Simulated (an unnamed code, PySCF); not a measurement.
System: PH₂ (charge 0, doublet). SMILES: [PH2]
Structure (B3LYP-D3(BJ)/def2-TZVP (unnamed code) minimum search):
```xyz
3

P      0.0052    -0.0015     0.1165
H     -0.0501     1.0329    -0.8596
H     -0.0274    -1.0099    -0.8876
```
Charge 0, spin multiplicity 2.

MP2/6-31G* beside other levels, property by property. Set-up: six Cartesian d functions in 6-31G* and its kin unless marked 5d; atomisation electronic, to ground-state atoms; non-relativistic; no dispersion term unless named; each state is the SCF solution reached for its charge and spin; frozen cores in correlated levels; UHF or UKS for open shells; spin-orbit terms left out. Basis-set limits of correlation are two-point, X^-3; Hartree-Fock from the larger set (for Q and 5 zeta extrapolated as (X+1)exp(-9√X)). First-principles rows: single points at B3LYP-D3(BJ) geometries (unnamed code), with unscaled harmonic terms from B3LYP/6-31G* at its own minima, enthalpies of formation by atomisation with measured atoms. Anions need diffuse functions, which STO-3G, LANL2DZ, def2-SVP, cc-pVDZ and Pople sets without + lack.

Measured values: G2/97 table in ASE (Curtiss et al.); they hold spin-orbit and core effects, anharmonicity. Coupled cluster (unnamed code) is a level with limits of its own, used here on species with T1 under 0.025 (0.045 for open shells) and stable references: (a) CCSD(T)/CBS(aug-cc-pV(T+d)Z,aug-cc-pV(Q+d)Z); (b) CCSD(T)/CBS(cc-pV(Q+d)Z,cc-pV(5+d)Z).

| property | MP2/6-31G* (unnamed code) | HF/6-31G* (unnamed code) | B3LYP/def2-TZVPD (unnamed code) | M06-2X/def2-TZVPD (PySCF) | to compare with |
|---|---|---|---|---|---|
| vertical electron affinity to the singlet (eV) | 0.14 | -0.33 | 1.01 | 1.01 | 1.26 coupled cluster (a) |
| enthalpy of formation at 298 K (kcal/mol) | 65.8 | 84.2 | 27.7 | 30.2 | 33.1 measured |
| atomisation energy (kcal/mol) | 120.4 | 102.0 | 158.5 | 156.0 | 154.1 coupled cluster (b) |

As the rows show:
- vertical electron affinity to the singlet: MP2/6-31G* lies 1.12 eV below coupled cluster.
- enthalpy of formation at 298 K: MP2/6-31G* lies 32.7 kcal/mol above the measured value.
- atomisation energy: MP2/6-31G* lies 33.7 kcal/mol below coupled cluster.

The properties are those with a value to compare with, at most eight drawn at random. No case is left out for the size of its miss. Left out are saddle points of the reference geometry, anions that the best level run finds unbound, excited spin states, species near biochemistry, cases with under five habitual levels, runs that failed or whose electronic state is in doubt, and table entries that another table contradicts.
